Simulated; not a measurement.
**AlBH (quartet): trial inputs and their diagnosis at distance B1–H3 = 0.967 Å**

3 inputs are run for AlBH (quartet) as typed; the log has to tell whether the result can be used and what must change.

Program: an electronic-structure code, Gaussian basis. Level of theory: the settings change from run to run. These are calculated values, not measurements.

21 further runs of the same task are left out: 1 for a mislabelled method, 10 that didn't finish, 10 set aside as unsound or not needed.

## (1) The geometry

The geometry derives from a PBE0/def2-TZVP stationary point (not a proven minimum). One bond is set to the value named and the two fragments are kept rigid.

3 atoms, charge 0, spin multiplicity 4.

Atoms are counted from 1 here; the program's logs count them from 0.

Bond lengths: B1–Al2 1.941 Å, B1–H3 0.967 Å. Angles: Al2–B1–H3 180.0°.

As a file:

```
B     0.0000    0.0000    0.3246
Al    0.0000    0.0000   -1.6162
H     0.0000    0.0000    1.2916
```

## (2) Input 1

File in.yaml:

```yaml
crystal:
  periodic: [false, false, false]
  atoms:
    - {symbol: B, position_ang: [0.000000, 0.000000, 0.324600]}
    - {symbol: Al, position_ang: [0.000000, 0.000000, -1.616200]}
    - {symbol: H, position_ang: [0.000000, 0.000000, 1.291600]}
basis:
  gaussian: {orbitals: def2-SVPD}
magnetization: {spin_polarized: false, initial_magnetization: 3}
correlation: {method: sc_nevpt2, electrons: valence, active_space: {window: {electrons: 5, orbitals: 5}, states: [{multiplicity: 4, weights: [1, 1]}], root: 5}}
```

Started as:

```bash
> dft run in.yaml --threads 1 --pin off --events-out ev --progress --plain --max-ram 2393MiB
```

What it wrote:

```text
Error: the active space averages no state 5, counted from zero
```

It took 0.03 s on 1 thread of Arm Neoverse V1, shared host.

**Diagnosis.** The run was refused. The root asked for lies beyond the states averaged. Cure: average more states or name a lower root.

## (3) Input 2

File in.yaml:

```yaml
crystal:
  periodic: [false, false, false]
  atoms:
    - {symbol: B, position_ang: [0.000000, 0.000000, 0.324600]}
    - {symbol: Al, position_ang: [0.000000, 0.000000, -1.616200]}
    - {symbol: H, position_ang: [0.000000, 0.000000, 1.291600]}
basis:
  gaussian: {orbitals: 6-31G}
magnetization: {spin_polarized: false, initial_magnetization: 3}
correlation: {method: fic_mrcisd_q, electrons: valence, active_space: {window: {electrons: 5, orbitals: 5}, states: [{multiplicity: 4, weights: [1, 1]}], root: 2}}
scf: {lower_state_search: off}
```

Same command.

What it wrote:

```text
Error: the active space averages no state 2, counted from zero
```

Wall time 0.03 s (1 thread of Arm Neoverse V1, shared host).

Diagnosis: The run was refused. The root asked for lies beyond the states averaged. Cure: average more states or name a lower root.

## (4) Input 3

File in.yaml:

```yaml
crystal:
  periodic: [false, false, false]
  atoms:
    - {symbol: B, position_ang: [0.000000, 0.000000, 0.324600]}
    - {symbol: Al, position_ang: [0.000000, 0.000000, -1.616200]}
    - {symbol: H, position_ang: [0.000000, 0.000000, 1.291600]}
basis:
  gaussian: {orbitals: def2-TZVPP}
magnetization: {spin_polarized: false, initial_magnetization: 3}
correlation: {method: ccsdtq, electrons: all}
output: {forces: true}
```

Launched as before.

What it wrote:

```text
Functional definition: HF
  name "HF"
  cite "Fock, Z. Phys. 61, 126 (1930) doi:10.1007/BF01340294"
  parent pbe
  exchange = exact_x
  correlation = 0
987 factors; integrals over basis functions are off by at most 2.2e-7 eV
mean field evaluation 1: about -7265.0817 eV, gradient 1.3e1 eV
mean field evaluation 2: about -7265.0839 eV, gradient 1.3e1 eV
mean field evaluation 4: about -7266.4201 eV, gradient 3.0e0 eV
mean field evaluation 8: about -7266.5389 eV, gradient 3.2e-1 eV
mean field evaluation 16: about -7265.0817 eV, gradient 1.3e1 eV
mean field evaluation 32: about -7266.5458 eV, gradient 1.6e-1 eV
mean field evaluation 64: about -7261.7547 eV, gradient 9.4e-1 eV
mean field evaluation 96: about -7263.1683 eV, gradient 3.7e0 eV
mean field evaluation 128: about -7264.4383 eV, gradient 7.1e-5 eV
mean field -7266.54671870 eV, -267.0406664701 hartree, gradient 2.4e-6 eV, S^2 3.750000; 4 other end points of the search recorded, 0 dependent functions left out
determinant -7266.54671870 eV, -267.0406664701 hartree, with singles and doubles -7275.30134602 eV, -267.3623930897 hartree
determinant -7264.43827838 eV, -266.9631827174 hartree, with singles and doubles -7272.65937986 eV, -267.2653026242 hartree
determinant -7263.22214273 eV, -266.9184905567 hartree, with singles and doubles -7272.23458743 eV, -267.2496917904 hartree
reference -7266.54671870 eV, -267.0406664701 hartree; 11, 8 occupied and 76, 79 virtual orbitals, 987 factors
```

Run time: 99 s. Hardware: 1 thread of Arm Neoverse V1, shared host.

What is wrong: The run was cut at its time limit. The job is too large for the time given. Cure: a smaller basis or space, or a lower level; a longer limit helps only where the log shows it near its end.

## (5) How the runs ended

```csv
input,level,ended,cause,time
1,"NEVPT2(5,5)/def2-SVPD",refused,the root asked for lies beyond the states averaged,0.03 s
2,"MRCISD+Q(5,5)/6-31G",refused,the root asked for lies beyond the states averaged,0.03 s
3,CCSDTQ on ROHF/def2-TZVPP,cut at its time limit,the job is too large for the time given,99 s
```

2 refused, 1 cut at its time limit.
